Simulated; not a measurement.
# CHB (triplet): correlated methods under varied settings at distance B1–C2 = 2.711 Å

Aim: run CHB (triplet) at one geometry under a spread of methods and options, and see what each costs and gives.

Computed with an electronic-structure code, Gaussian basis. Level: the settings change from run to run.

18 further runs of the same task are left out: 15 that didn't finish, 3 set aside as unsound or not needed.

## (1) The geometry

The geometry derives from a PBE0/def2-TZVP stationary point (not a proven minimum). One bond is set to the value named and the two fragments are kept rigid.

3 atoms, charge 0, spin multiplicity 3.

Atoms are counted from 1 here; the program's logs count them from 0.

Bond lengths: B1–H3 1.179 Å.

## (2) CCSD(T) on UHF/6-31G

Input file in.yaml:

```yaml
crystal:
  periodic: [false, false, false]
  atoms:
    - {symbol: B, position_ang: [0.000000, 0.000000, 0.510763]}
    - {symbol: C, position_ang: [0.000000, 0.000000, -2.200237]}
    - {symbol: H, position_ang: [0.000000, 0.000000, 1.689475]}
basis:
  gaussian: {orbitals: 6-31G}
magnetization: {spin_polarized: true, initial_magnetization: 2}
correlation: {method: ccsd_t, electrons: all}
output: {forces: true}
```

Command:

```
$ dft run in.yaml --threads 1 --pin off --events-out ev --progress --plain --max-ram 2393MiB
```

Standard output, cut to the lines that bear on the results:

```text
Functional definition: HF
  name "HF"
  cite "Fock, Z. Phys. 61, 126 (1930) doi:10.1007/BF01340294"
  parent pbe
[...]
285 factors; integrals over basis functions are off by at most 2.6e-4 eV
[...]
mean field -1708.90894172 eV, -62.8012452682 hartree, gradient 2.3e-6 eV, S^2 2.365037; 41 other end points of the search recorded, 0 dependent functions left out
determinant -1708.90894172 eV, -62.8012452682 hartree, with singles and doubles -1711.55804789 eV, -62.8985981241 hartree
determinant -1708.24506866 eV, -62.7768483832 hartree, with singles and doubles -1710.67782107 eV, -62.8662503852 hartree
determinant -1708.23113028 eV, -62.7763361570 hartree, with singles and doubles -1710.68588399 eV, -62.8665466920 hartree
determinant -1707.93548519 eV, -62.7654714003 hartree, with singles and doubles -1710.78203424 eV, -62.8700801485 hartree
determinant -1707.70650364 eV, -62.7570564836 hartree, with singles and doubles -1710.37368905 eV, -62.8550737397 hartree
determinant -1707.59758657 eV, -62.7530538551 hartree, with singles and doubles -1710.21865857 eV, -62.8493764748 hartree
determinant -1707.49308614 eV, -62.7492135352 hartree, with singles and doubles -1709.90838684 eV, -62.8379741987 hartree
determinant -1707.42215271 eV, -62.7466067798 hartree, with singles and doubles -1709.82682885 eV, -62.8349769979 hartree
[...]
determinant -1706.34340119 eV, -62.7069633928 hartree, with singles and doubles -1710.48997141 eV, -62.8593470375 hartree
determinant -1706.21319021 eV, -62.7021782275 hartree, with singles and doubles -1710.26094508 eV, -62.8509304751 hartree
determinant -1705.96255290 eV, -62.6929674762 hartree, with singles and doubles -1708.66545932 eV, -62.7922974550 hartree
determinant -1705.79573028 eV, -62.6868368577 hartree, with singles and doubles -1708.44208643 eV, -62.7840886527 hartree
determinant -1708.81482285 eV, -62.7977864633 hartree, with singles and doubles -1711.59316643 eV, -62.8998887066 hartree
determinant -1708.90894172 eV, -62.8012452682 hartree, with singles and doubles -1711.59588175 eV, -62.8999884931 hartree
determinant -1708.81482285 eV, -62.7977864633 hartree, with singles and doubles -1711.60485984 eV, -62.9003184318 hartree
reference -1708.81482285 eV, -62.7977864633 hartree; 7, 5 occupied and 13, 15 virtual orbitals, 285 factors
second order -1.82026945 eV of doubles, -0.00000000 eV of singles
cycle   1  -2.79003375 eV  change    3.2e-6 eV  update   3.6e-6
[...]
cycle   4  -2.79003086 eV  change   -1.7e-6 eV  update   9.6e-7
perturbative correction -0.06431824 eV, -0.0023636517 hartree
[...]
Total energy: -1711.66917195 eV, -62.9026818580 hartree
Atom 0 at     0.000000     0.000000     0.510763 Å, force    -0.000000     0.000000    -2.447432 eV/Å
Atom 1 at     0.000000     0.000000    -2.200237 Å, force     0.000000     0.000000     0.977500 eV/Å
Atom 2 at     0.000000     0.000000     1.689475 Å, force     0.000000    -0.000000     1.469932 eV/Å
Dipole moment:     0.000000    -0.000000     0.548922 e Å
```

Run time: 3 s. Hardware: 1 thread of Arm Neoverse V1, shared host.

From the report: ⟨S²⟩ of the determinant 2.008 (pure triplet: 2.00); correlation -2.8543 eV; T1 0.026; largest double amplitude 0.11.

## (3) MRCISD+Q(relaxed)(10,6)/6-31G

in.yaml, as its differences from that of step 2:

```diff
@@ -8,4 +8,3 @@
   gaussian: {orbitals: 6-31G}
-magnetization: {spin_polarized: true, initial_magnetization: 2}
-correlation: {method: ccsd_t, electrons: all}
-output: {forces: true}
+magnetization: {spin_polarized: false, initial_magnetization: 2}
+correlation: {method: fic_mrcisd_q_relaxed, electrons: all, active_space: {window: {electrons: 10, orbitals: 6}}}
```

Launched as before.

Standard output, cut to the lines that bear on the results:

```text
Functional definition: HF
  name "HF"
  cite "Fock, Z. Phys. 61, 126 (1930) doi:10.1007/BF01340294"
  parent pbe
[...]
285 factors; integrals over basis functions are off by at most 2.6e-4 eV
[...]
mean field -1708.76732376 eV, -62.7960409042 hartree, gradient 5.0e-6 eV, S^2 2.000000; 17 other end points of the search recorded, 0 dependent functions left out
reference -1708.76732376 eV, -62.7960409042 hartree; 7, 5 occupied and 13, 15 virtual orbitals, 285 factors
state -1708.76732376 eV, -62.7960409042 hartree
contracted CI cycle   1: correlation 0.00000000 eV, 0.0000000000 hartree, residual 1.12e1 eV
contracted CI cycle   2: correlation -2.43571004 eV, -0.0895106930 hartree, residual 3.47e0 eV
contracted CI cycle   3: correlation -2.62186266 eV, -0.0963516757 hartree, residual 1.54e0 eV
contracted CI cycle   4: correlation -2.65514299 eV, -0.0975747052 hartree, residual 5.27e-1 eV
[...]
contracted CI cycle  12: correlation -2.57304484 eV, -0.0945576536 hartree, residual 8.34e-2 eV
contracted CI cycle  13: correlation -2.57323073 eV, -0.0945644850 hartree, residual 5.84e-2 eV
contracted CI cycle  14: correlation -2.57329873 eV, -0.0945669842 hartree, residual 3.07e-2 eV
contracted CI cycle  15: correlation -2.57331130 eV, -0.0945674461 hartree, residual 1.15e-2 eV
contracted CI cycle  16: correlation -2.57331488 eV, -0.0945675774 hartree, residual 8.57e-3 eV
contracted CI cycle  17: correlation -2.57331695 eV, -0.0945676538 hartree, residual 6.84e-3 eV
contracted CI cycle  18: correlation -2.57331771 eV, -0.0945676816 hartree, residual 3.01e-3 eV
contracted CI cycle  19: correlation -2.57331788 eV, -0.0945676877 hartree, residual 1.70e-3 eV
state -1705.93580050 eV, -62.6919843437 hartree; corrected -1708.80869501 eV, -62.7975612696 hartree
state -1708.76732376 eV, -62.7960409042 hartree; corrected -1711.71642467 eV, -62.9044183636 hartree
WARN: 4 active orbitals are nearly empty or full. The corrections depend on them more than the energy does, and are more stable in an active space without them
Total energy: -1711.71642467 eV, -62.9044183636 hartree
```

Run time: 2.3 s. Hardware: 1 thread of Arm Neoverse V1, shared host.

From the report: 2 determinants; active occupations 2.00, 2.00, 2.00, 2.00, 1.00, 1.00. The report marks this result as in doubt.

## (4) BCCD on ROHF/def2-mTZVP

Input file in.yaml:

```yaml
crystal:
  periodic: [false, false, false]
  atoms:
    - {symbol: B, position_ang: [0.000000, 0.000000, 0.510763]}
    - {symbol: C, position_ang: [0.000000, 0.000000, -2.200237]}
    - {symbol: H, position_ang: [0.000000, 0.000000, 1.689475]}
basis:
  gaussian: {orbitals: def2-mTZVP}
magnetization: {spin_polarized: false, initial_magnetization: 2}
correlation: {method: bccd, electrons: outside_noble_gas}
```

Launched as before.

Standard output, cut to the lines that bear on the results:

```text
Functional definition: HF
  name "HF"
  cite "Fock, Z. Phys. 61, 126 (1930) doi:10.1007/BF01340294"
  parent pbe
[...]
383 factors; integrals over basis functions are off by at most 1.1e-3 eV
[...]
mean field -1709.51717021 eV, -62.8235972527 hartree, gradient 1.2e-6 eV, S^2 2.000000; 12 other end points of the search recorded, 0 dependent functions left out
[...]
determinant -1709.51717021 eV, -62.8235972527 hartree, with singles and doubles -1713.81874693 eV, -62.9816772817 hartree
determinant -1708.67124771 eV, -62.7925101745 hartree, with singles and doubles -1713.06057828 eV, -62.9538150976 hartree
determinant -1706.82459408 eV, -62.7246469053 hartree, with singles and doubles -1712.21019784 eV, -62.9225641928 hartree
determinant -1706.64793521 eV, -62.7181548114 hartree, with singles and doubles -1710.79866967 eV, -62.8706914892 hartree
determinant -1706.46037518 eV, -62.7112621074 hartree, with singles and doubles -1710.58286055 eV, -62.8627606505 hartree
determinant -1706.28120632 eV, -62.7046777733 hartree, with singles and doubles -1710.43298657 eV, -62.8572528831 hartree
determinant -1706.04148936 eV, -62.6958683376 hartree, with singles and doubles -1711.64253953 eV, -62.9017031348 hartree
2 core orbitals not correlated: weight in the atoms' cores, before any rotation towards them, 1.000 or more for the frozen orbitals, at most 0.000 for the correlated occupied ones
reference -1709.51717021 eV, -62.8235972527 hartree; 5, 3 occupied and 34, 36 virtual orbitals, 383 factors
second order -3.11626831 eV of doubles, -0.07511650 eV of singles
cycle   1  -4.30042833 eV  change    1.1e-3 eV  update   7.4e-3
[...]
cycle  11  -4.29438237 eV  change    5.7e-6 eV  update   7.1e-6
Total energy: -1713.81155258 eV, -62.9814128940 hartree
```

Wall time 3.1 s (1 thread of Arm Neoverse V1, shared host).

From the report: correlation -4.2944 eV; largest double amplitude 0.08.

## (5) BCCD/STO-3G

in.yaml, as its differences from that of step 4:

```diff
@@ -7,4 +7,7 @@
 basis:
-  gaussian: {orbitals: def2-mTZVP}
+  gaussian: {orbitals: STO-3G}
 magnetization: {spin_polarized: false, initial_magnetization: 2}
-correlation: {method: bccd, electrons: outside_noble_gas}
+hamiltonian: {xc: {name: PBE0}}
+correlation: {method: bccd, electrons: valence}
+accuracy: high
+output: {forces: true}
```

Launched as before.

Standard output, cut to the lines that bear on the results:

```text
Functional definition: PBE0
  name "PBE0"
  cite "Adamo & Barone, J. Chem. Phys. 110, 6158 (1999) doi:10.1063/1.478522"
  cite "Perdew, Burke & Ernzerhof, Phys. Rev. Lett. 77, 3865 (1996) doi:10.1103/PhysRevLett.77.3865"
  parent pbe
[...]
166 factors; integrals over basis functions are off by at most 5.4e-9 eV
[...]
mean field -1692.54326903 eV, -62.1998178900 hartree, gradient 2.6e-8 eV, S^2 2.000000; 4 other end points of the search recorded, 0 dependent functions left out
[...]
2 core orbitals not correlated: weight in the atoms' cores, before any rotation towards them, 1.000 or more for the frozen orbitals, at most 0.000 for the correlated occupied ones
reference -1685.52622064 eV, -61.9419461178 hartree; 5, 3 occupied and 4, 6 virtual orbitals, 166 factors
second order -1.18181516 eV of doubles, -0.30152332 eV of singles
cycle   1  -1.99023471 eV  change   -5.0e-1 eV  update   9.0e-2
[...]
cycle  40  -2.47766044 eV  change  -1.7e-10 eV  update  6.9e-10
[...]
Total energy: -1688.00388108 eV, -62.0329984597 hartree
Atom 0 at     0.000000     0.000000     0.510763 Å, force     0.000000     0.000000    -2.162865 eV/Å
Atom 1 at     0.000000     0.000000    -2.200237 Å, force     0.000000     0.000000     0.411503 eV/Å
Atom 2 at     0.000000     0.000000     1.689475 Å, force     0.000000     0.000000     1.751362 eV/Å
Dipole moment:     0.000000    -0.000000     0.307677 e Å
```

It took 2.1 s on 1 thread of Arm Neoverse V1, shared host.

From the report: correlation -2.4777 eV; largest double amplitude 0.15.

## (6) BCCD/6-31G

Input file in.yaml:

```yaml
crystal:
  periodic: [false, false, false]
  atoms:
    - {symbol: B, position_ang: [0.000000, 0.000000, 0.510763]}
    - {symbol: C, position_ang: [0.000000, 0.000000, -2.200237]}
    - {symbol: H, position_ang: [0.000000, 0.000000, 1.689475]}
basis:
  gaussian: {orbitals: 6-31G}
magnetization: {spin_polarized: true, initial_magnetization: 2}
hamiltonian: {xc: {name: r2SCAN}}
correlation: {method: bccd, electrons: outside_noble_gas, diis_vectors: 1}
```

Same command.

Standard output, cut to the lines that bear on the results:

```text
Functional definition: r2SCAN
  name "r2SCAN"
  cite "Furness, Kaplan, Ning, Perdew & Sun, J. Phys. Chem. Lett. 11, 8208 (2020) doi:10.1021/acs.jpclett.0c02405"
  cite "Furness, Kaplan, Ning, Perdew & Sun, J. Phys. Chem. Lett. 11, 9248 (2020) doi:10.1021/acs.jpclett.0c03077"
  parent r2scan
[...]
285 factors; integrals over basis functions are off by at most 2.6e-4 eV
[...]
mean field -1716.96834359 eV, -63.0974228241 hartree, gradient 1.0e-5 eV, S^2 2.143830; 13 other end points of the search recorded, 0 dependent functions left out
2 core orbitals not correlated: weight in the atoms' cores, before any rotation towards them, 1.000 or more for the frozen orbitals, at most 0.000 for the correlated occupied ones
reference -1707.93861118 eV, -62.7655862785 hartree; 5, 3 occupied and 13, 15 virtual orbitals, 285 factors
second order -2.32742779 eV of doubles, -0.46979858 eV of singles
cycle   1  -3.09876503 eV  change   -2.9e-1 eV  update   9.3e-2
[...]
cycle  77  -3.57187160 eV  change    9.3e-7 eV  update   5.1e-6
Total energy: -1711.51048278 eV, -62.8968501386 hartree
```

Run time: 5.5 s. Hardware: 1 thread of Arm Neoverse V1, shared host.

From the report: ⟨S²⟩ of the determinant 2.144 (pure triplet: 2.00); correlation -3.5719 eV; largest double amplitude 0.11.

## (7) All runs side by side

Where basis and cores are those of an earlier FCI/6-31G run (-1711.6673 eV), and the state is the same kind, the miss against it is given. † marks a result that the program doubts.

```
                          level         correlated  functions  energy (eV)  from FCI (meV)   time
           CCSD(T) on UHF/6-31G                all         20   -1711.6692                    3 s
MRCISD+Q(relaxed)(10,6)/6-31G †                all         20   -1711.7164                  2.3 s
        BCCD on ROHF/def2-mTZVP  outside noble gas         41   -1713.8116                  3.1 s
 BCCD/STO-3G (on PBE0 orbitals)            valence         11   -1688.0039                  2.1 s
BCCD/6-31G (on r2SCAN orbitals)  outside noble gas         20   -1711.5105           156.8  5.5 s
```

## (8) What came out

| quantity | value |
| --- | --- |
| runs | 5 |
| quickest | BCCD/STO-3G (on PBE0 orbitals), 2.1 s |
| slowest | BCCD/6-31G (on r2SCAN orbitals), 5.5 s |

What this shows: Total energies in different bases, with other cores or another treatment of relativity can't be set against each other. Cores frozen from Kohn-Sham orbitals shift the total energy.
